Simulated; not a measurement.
# C₃H₉N: single points with varied inputs

Aim: run C₃H₉N under a spread of inputs, and see what each costs and gives.

Program: an electronic-structure code, Gaussian basis. Level of theory: the settings change from run to run. These are calculated values, not measurements.

## (1) The molecule

An earlier PBE0-D4 in a triple-zeta def2 set relaxation fixed the geometry.

SMILES `CCCN`, 13 atoms, charge 0, spin multiplicity 1.

Atoms are counted from 1 here; the program's logs count them from 0.

Bond lengths: C1–C2 1.519 Å, C1–H5 1.094 Å, C1–H6 1.092 Å, C1–H7 1.094 Å, C2–C3 1.523 Å, C2–H8 1.097 Å, C2–H9 1.097 Å, C3–N4 1.452 Å, C3–H10 1.096 Å, C3–H11 1.096 Å, N4–H12 1.013 Å, N4–H13 1.013 Å. Angles: C2–C1–H5 111.1°, C2–C1–H6 111.7°, C2–C1–H7 111.1°, H5–C1–H6 107.6°, H5–C1–H7 107.4°, H6–C1–H7 107.6°, C1–C2–C3 112.8°, C1–C2–H8 109.9°, C1–C2–H9 109.9°, C3–C2–H8 108.9°, C3–C2–H9 108.9°, H8–C2–H9 106.2°, C2–C3–N4 116.2°, C2–C3–H10 109.2°, C2–C3–H11 109.2°, N4–C3–H10 108.0°, N4–C3–H11 108.0°, H10–C3–H11 105.7° and more.

As a file:

```
C    -1.0809    1.2270   -0.5609
C    -0.4234    0.2236    0.3708
C     0.7221   -0.5322   -0.2901
N     1.4049   -1.5124    0.5359
H    -1.4909    0.7326   -1.4462
H    -1.8989    1.7583   -0.0698
H    -0.3608    1.9740   -0.9068
H    -1.1676   -0.4992    0.7266
H    -0.0435    0.7356    1.2631
H     0.3483   -1.0448   -1.1837
H     1.4684    0.1856   -0.6494
H     0.7508   -2.2132    0.8642
H     1.7920   -1.0695    1.3609
```

## (2) r2SCAN0/def2-mTZVP

Set apart from the defaults: high accuracy, the search for lower states set to full.

in.yaml

```yaml
crystal:
  periodic: [false, false, false]
  atoms:
    - {symbol: C, position_ang: [-1.080918, 1.226959, -0.560916]}
    - {symbol: C, position_ang: [-0.423441, 0.223585, 0.370808]}
    - {symbol: C, position_ang: [0.722126, -0.532170, -0.290109]}
    - {symbol: N, position_ang: [1.404857, -1.512418, 0.535924]}
    - {symbol: H, position_ang: [-1.490943, 0.732593, -1.446203]}
    - {symbol: H, position_ang: [-1.898909, 1.758271, -0.069836]}
    - {symbol: H, position_ang: [-0.360811, 1.973979, -0.906832]}
    - {symbol: H, position_ang: [-1.167623, -0.499179, 0.726616]}
    - {symbol: H, position_ang: [-0.043486, 0.735639, 1.263122]}
    - {symbol: H, position_ang: [0.348325, -1.044834, -1.183740]}
    - {symbol: H, position_ang: [1.468360, 0.185605, -0.649368]}
    - {symbol: H, position_ang: [0.750849, -2.213189, 0.864243]}
    - {symbol: H, position_ang: [1.792015, -1.069540, 1.360891]}
basis:
  gaussian: {orbitals: def2-mTZVP}
hamiltonian: {xc: {name: r2SCAN0}}
accuracy: high
scf: {lower_state_search: full}
output: {forces: true}
```

On the command line:

```bash
> dft run in.yaml --threads 4 --pin off --events-out ev --progress --plain --max-ram 10444MiB
```

Log, cut to the lines that bear on the results:

```text
Functional definition: r2SCAN0
  name "r2SCAN0"
  cite "Bursch, Neugebauer, Ehlert & Grimme, J. Chem. Phys. 156, 134105 (2022) doi:10.1063/5.0086040"
  cite "Furness, Kaplan, Ning, Perdew & Sun, J. Phys. Chem. Lett. 11, 8208 (2020) doi:10.1021/acs.jpclett.0c02405"
  cite "Furness, Kaplan, Ning, Perdew & Sun, J. Phys. Chem. Lett. 11, 9248 (2020) doi:10.1021/acs.jpclett.0c03077"
  parent r2scan
[...]
2273 factors; integrals over basis functions are off by at most 5.0e-9 eV
[...]
mean field -4745.73307124 eV, -174.4024735946 hartree, gradient 1.8e-8 eV, S^2 0.000000; 0 other end points of the search recorded, 0 dependent functions left out
[...]
reference -4745.73307200 eV, -174.4024736224 hartree; 17, 17 occupied and 86, 86 virtual orbitals, 2273 factors
Total energy: -4745.73307200 eV, -174.4024736224 hartree
Atom 0 at    -1.080918     1.226959    -0.560916 Å, force    -0.021132     0.040763    -0.049714 eV/Å
Atom 1 at    -0.423441     0.223585     0.370808 Å, force    -0.021595    -0.015653     0.080951 eV/Å
Atom 2 at     0.722126    -0.532170    -0.290109 Å, force    -0.009386     0.053760    -0.103876 eV/Å
Atom 3 at     1.404857    -1.512418     0.535924 Å, force     0.031194    -0.049838     0.049637 eV/Å
Atom 4 at    -1.490943     0.732593    -1.446203 Å, force     0.054487     0.065613     0.118798 eV/Å
Atom 5 at    -1.898909     1.758271    -0.069836 Å, force     0.108318    -0.070413    -0.064917 eV/Å
Atom 6 at    -0.360811     1.973979    -0.906832 Å, force    -0.096069    -0.099765     0.046946 eV/Å
Atom 7 at    -1.167623    -0.499179     0.726616 Å, force     0.083674     0.087124    -0.043521 eV/Å
Atom 8 at    -0.043486     0.735639     1.263122 Å, force    -0.046492    -0.056014    -0.105703 eV/Å
Atom 9 at     0.348325    -1.044834    -1.183740 Å, force     0.052868     0.065777     0.123649 eV/Å
Atom 10 at     1.468360     0.185605    -0.649368 Å, force    -0.098310    -0.100550     0.051592 eV/Å
Atom 11 at     0.750849    -2.213189     0.864243 Å, force     0.033559     0.097029    -0.026942 eV/Å
Atom 12 at     1.792015    -1.069540     1.360891 Å, force    -0.071116    -0.017833    -0.076900 eV/Å
Dipole moment:    -0.228613     0.129598     0.180823 e Å
```

It took 5.5 s on 4 threads of Arm Neoverse V2, shared host.

Largest force 0.150 eV/Å, dipole 1.53 D.

## (3) r2SCAN50/6-31G*

This run has a point charge of -1.00 e beside it, D3(BJ) dispersion, high accuracy, the search for lower states set to off.

in.yaml, as its differences from that of step 2:

```diff
@@ -17,6 +17,6 @@
 basis:
-  gaussian: {orbitals: def2-mTZVP}
-hamiltonian: {xc: {name: r2SCAN0}}
+  gaussian: {orbitals: "6-31G*", point_charges: [{charge: -1.00, position_ang: [4.890, 0.246, -0.784]}]}
+hamiltonian: {xc: {name: r2SCAN50}, dispersion: d3bj}
 accuracy: high
-scf: {lower_state_search: full}
+scf: {lower_state_search: off}
 output: {forces: true}
```

The command is unchanged.

Log, cut to the lines that bear on the results:

```text
Warning: the engine holds no damping parameters fitted to this dispersion correction and functional, so the run takes those fitted to r2scan50 beside the three-body term, which d3bj leaves out (hamiltonian.dispersion, under Limitations)
Functional definition: r2SCAN50
  name "r2SCAN50"
  cite "Bursch, Neugebauer, Ehlert & Grimme, J. Chem. Phys. 156, 134105 (2022) doi:10.1063/5.0086040"
  cite "Furness, Kaplan, Ning, Perdew & Sun, J. Phys. Chem. Lett. 11, 8208 (2020) doi:10.1021/acs.jpclett.0c02405"
  cite "Furness, Kaplan, Ning, Perdew & Sun, J. Phys. Chem. Lett. 11, 9248 (2020) doi:10.1021/acs.jpclett.0c03077"
  parent r2scan
[...]
1940 factors; integrals over basis functions are off by at most 3.2e-9 eV
[...]
mean field -4743.97716417 eV, -174.3379452000 hartree, gradient 4.2e-8 eV, S^2 0.000000; 0 other end points of the search recorded, 0 dependent functions left out
[...]
reference -4743.97716449 eV, -174.3379452116 hartree; 17, 17 occupied and 61, 61 virtual orbitals, 1940 factors
[...]
Atom 3 at     1.404857    -1.512418     0.535924 Å, force    -0.528702     0.091110     0.248835 eV/Å
Atom 4 at    -1.490943     0.732593    -1.446203 Å, force     0.093327     0.074735     0.162524 eV/Å
Atom 5 at    -1.898909     1.758271    -0.069836 Å, force     0.112326    -0.079461    -0.074336 eV/Å
Atom 6 at    -0.360811     1.973979    -0.906832 Å, force    -0.120742    -0.197546     0.081386 eV/Å
Atom 7 at    -1.167623    -0.499179     0.726616 Å, force     0.066540     0.133964    -0.044440 eV/Å
Atom 8 at    -0.043486     0.735639     1.263122 Å, force    -0.068630    -0.082635    -0.198109 eV/Å
Atom 9 at     0.348325    -1.044834    -1.183740 Å, force     0.045895     0.069932     0.195065 eV/Å
Atom 10 at     1.468360     0.185605    -0.649368 Å, force    -0.069310    -0.310250     0.155510 eV/Å
Atom 11 at     0.750849    -2.213189     0.864243 Å, force     0.085318     0.264773    -0.078914 eV/Å
Atom 12 at     1.792015    -1.069540     1.360891 Å, force     0.072011    -0.095033    -0.437749 eV/Å
Dipole moment:    -0.011526     0.154237     0.152586 e Å
Checks for a lower state left out: stability, starts, cluster_reference, orbital_swaps, neighbouring_geometries, increment
```

Wall time 3.2 s (4 threads of Arm Neoverse V2, shared host).

Largest force 0.591 eV/Å, dipole 1.04 D.

## (4) r2SCAN50/def2-SVP

Options: a point charge of 1.00 e beside it.

in.yaml, as its differences from that of step 3:

```diff
@@ -17,6 +17,3 @@
 basis:
-  gaussian: {orbitals: "6-31G*", point_charges: [{charge: -1.00, position_ang: [4.890, 0.246, -0.784]}]}
-hamiltonian: {xc: {name: r2SCAN50}, dispersion: d3bj}
-accuracy: high
-scf: {lower_state_search: off}
-output: {forces: true}
+  gaussian: {orbitals: def2-SVP, point_charges: [{charge: 1.00, position_ang: [5.303, 0.852, -0.940]}]}
+hamiltonian: {xc: {name: r2SCAN50}}
```

The command is unchanged.

Log, cut to the lines that bear on the results:

```text
Functional definition: r2SCAN50
  name "r2SCAN50"
  cite "Bursch, Neugebauer, Ehlert & Grimme, J. Chem. Phys. 156, 134105 (2022) doi:10.1063/5.0086040"
  cite "Furness, Kaplan, Ning, Perdew & Sun, J. Phys. Chem. Lett. 11, 8208 (2020) doi:10.1021/acs.jpclett.0c02405"
  cite "Furness, Kaplan, Ning, Perdew & Sun, J. Phys. Chem. Lett. 11, 9248 (2020) doi:10.1021/acs.jpclett.0c03077"
  parent r2scan
[...]
1230 factors; their error is unknown
[...]
mean field -4740.92550489 eV, -174.2257987899 hartree, gradient 3.8e-5 eV, S^2 0.000000; 0 other end points of the search recorded, 0 dependent functions left out
reference -4740.92551054 eV, -174.2257989975 hartree; 17, 17 occupied and 84, 84 virtual orbitals, 1230 factors
Total energy: -4740.92551054 eV, -174.2257989975 hartree
```

Wall time 1.4 s (4 threads of Arm Neoverse V2, shared host).

## (5) revPBE/ANO-RCC-VTZP

Options: D3(BJ) dispersion.

in.yaml, as its differences from that of step 4:

```diff
@@ -17,3 +17,4 @@
 basis:
-  gaussian: {orbitals: def2-SVP, point_charges: [{charge: 1.00, position_ang: [5.303, 0.852, -0.940]}]}
-hamiltonian: {xc: {name: r2SCAN50}}
+  gaussian: {orbitals: ANO-RCC-VTZP}
+hamiltonian: {xc: {name: revPBE}, dispersion: d3bj}
+output: {forces: true}
```

Launched as before.

Log, cut to the lines that bear on the results:

```text
Functional definition: revPBE
  name "revPBE"
  cite "Zhang & Yang, Phys. Rev. Lett. 80, 890 (1998) doi:10.1103/PhysRevLett.80.890"
  cite "Perdew, Burke & Ernzerhof, Phys. Rev. Lett. 77, 3865 (1996) doi:10.1103/PhysRevLett.77.3865"
[...]
1405 factors; their error is unknown
[...]
mean field -4750.59040300 eV, -174.5809772444 hartree, gradient 6.2e-6 eV, S^2 0.000000; 0 other end points of the search recorded, 0 dependent functions left out
[...]
reference -4750.59050201 eV, -174.5809808830 hartree; 17, 17 occupied and 229, 229 virtual orbitals, 1405 factors
Total energy: -4751.17977294 eV, -174.6026361904 hartree
Relativity: scalar
Atom 0 at    -1.080918     1.226959    -0.560916 Å, force    -0.096494     0.129436    -0.095893 eV/Å
Atom 1 at    -0.423441     0.223585     0.370808 Å, force    -0.092849     0.018747     0.151094 eV/Å
[...]
Atom 3 at     1.404857    -1.512418     0.535924 Å, force     0.423847    -0.333234    -0.120922 eV/Å
Atom 4 at    -1.490943     0.732593    -1.446203 Å, force    -0.084376    -0.095261    -0.181761 eV/Å
Atom 5 at    -1.898909     1.758271    -0.069836 Å, force    -0.173499     0.117176     0.093824 eV/Å
Atom 6 at    -0.360811     1.973979    -0.906832 Å, force     0.142189     0.153602    -0.073630 eV/Å
Atom 7 at    -1.167623    -0.499179     0.726616 Å, force    -0.139220    -0.143664     0.072567 eV/Å
Atom 8 at    -0.043486     0.735639     1.263122 Å, force     0.076482     0.093132     0.175460 eV/Å
Atom 9 at     0.348325    -1.044834    -1.183740 Å, force    -0.076607    -0.100736    -0.180928 eV/Å
Atom 10 at     1.468360     0.185605    -0.649368 Å, force     0.148230     0.146035    -0.073583 eV/Å
Atom 11 at     0.750849    -2.213189     0.864243 Å, force    -0.220303    -0.233304     0.137771 eV/Å
Atom 12 at     1.792015    -1.069540     1.360891 Å, force     0.117194     0.137528     0.298734 eV/Å
Dipole moment:    -0.189325     0.109165     0.145513 e Å
```

It took 4.7 s on 4 threads of Arm Neoverse V2, shared host.

Largest force 0.553 eV/Å, dipole 1.26 D.

## (6) BLYP/aug-cc-pVDZ

in.yaml, as its differences from that of step 5:

```diff
@@ -17,4 +17,3 @@
 basis:
-  gaussian: {orbitals: ANO-RCC-VTZP}
-hamiltonian: {xc: {name: revPBE}, dispersion: d3bj}
-output: {forces: true}
+  gaussian: {orbitals: aug-cc-pVDZ}
+hamiltonian: {xc: {name: BLYP}}
```

Same command.

Log:

```text
Functional definition: BLYP
  name "BLYP"
  cite "Becke, Phys. Rev. A 38, 3098 (1988) doi:10.1103/PhysRevA.38.3098"
  cite "Lee, Yang & Parr, Phys. Rev. B 37, 785 (1988) doi:10.1103/PhysRevB.37.785"
  parameter beta = 0.0042
  parameter a = 0.04918
  parameter b = 0.132
  parameter c = 0.2533
  parameter d = 0.349
  exchange = b88_x(beta = beta)
  correlation = lyp_c(a = a, b = b, c = c, d = d)
1522 factors; their error is unknown
mean field evaluation 1: about -4724.1613 eV, gradient 9.4e1 eV
mean field evaluation 2: about -4621.3046 eV, gradient 1.9e2 eV
mean field evaluation 4: about -4744.6856 eV, gradient 2.1e1 eV
mean field evaluation 8: about -4745.6826 eV, gradient 2.8e-1 eV
mean field evaluation 16: about -4745.6421 eV, gradient 1.8e-4 eV
mean field -4745.64212012 eV, -174.3991312028 hartree, gradient 5.5e-5 eV, S^2 0.000000; 0 other end points of the search recorded, 0 dependent functions left out
reference -4745.64261533 eV, -174.3991494011 hartree; 17, 17 occupied and 156, 156 virtual orbitals, 1522 factors
Total energy: -4745.64261533 eV, -174.3991494011 hartree
```

Wall time 1.6 s (4 threads of Arm Neoverse V2, shared host).

(Part 1 of 2 ends here.)
